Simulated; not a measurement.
For rock-salt RbCl, LDA (plane waves, PAW) gives:

| Property | Value |
|---|---|
| lattice parameter a | 6.377 Å |
| bulk modulus | 21.8 GPa |
| cohesive energy | 3.47 eV/atom |
| band gap at the measured cell | 4.54 eV |
| elastic constant C11 | 53.4 GPa |
| elastic constant C44 | 4.8 GPa |
| Voigt–Reuss–Hill shear modulus | 9.8 GPa |

### Question
What does PBE0 (PAW) give for the same quantities?

### Answer

- lattice constant a: 6.655 Å (rises by 4.4 %)
- bulk modulus: 15.0 GPa (falls by 31 %)
- cohesive energy: 3.10 eV/atom (decreases by 0.37 eV/atom)
- band gap at the measured cell: 7.02 eV (grows by 2.48 eV)
- elastic constant C11: 34.1 GPa (shrinks by 36 %)
- elastic constant C44: 5.3 GPa (goes up by 10 %)
- Voigt–Reuss–Hill shear modulus: 8.0 GPa (decreases by 18 %)

For comparison: lattice constant a 6.532 Å (measured, low temperature, not corrected to a static lattice; as tabulated in Doll and Stoll (1998), arXiv:cond-mat/9801031); bulk modulus 18.7 GPa (measured, 4 K, not corrected to a static lattice; as tabulated in Doll and Stoll (1998), arXiv:cond-mat/9801031); cohesive energy 3.32 eV/atom (measured, zero-point energy (Debye) added; as tabulated in Doll and Stoll (1998), arXiv:cond-mat/9801031); band gap 8.5 eV (measured, temperature not stated, not corrected to a static lattice, sources range from 8.29 to 8.50; as tabulated in Aguado et al. (1998), arXiv:cond-mat/9809176).

Changes are worked out from the printed values.

Unless a cell is named, each level is at its own relaxed cell (LDA 32.42, PBE0 36.85 Å³/atom).

Levels without +SOC have no spin–orbit coupling; where heavier elements are present it shifts gaps, mostly down, and can invert bands. Density-functional gaps are differences of (generalised) Kohn–Sham levels.

The program's density-functional and Hartree–Fock values are scalar-relativistic unless marked +SOC, with PAW data made under PBE.
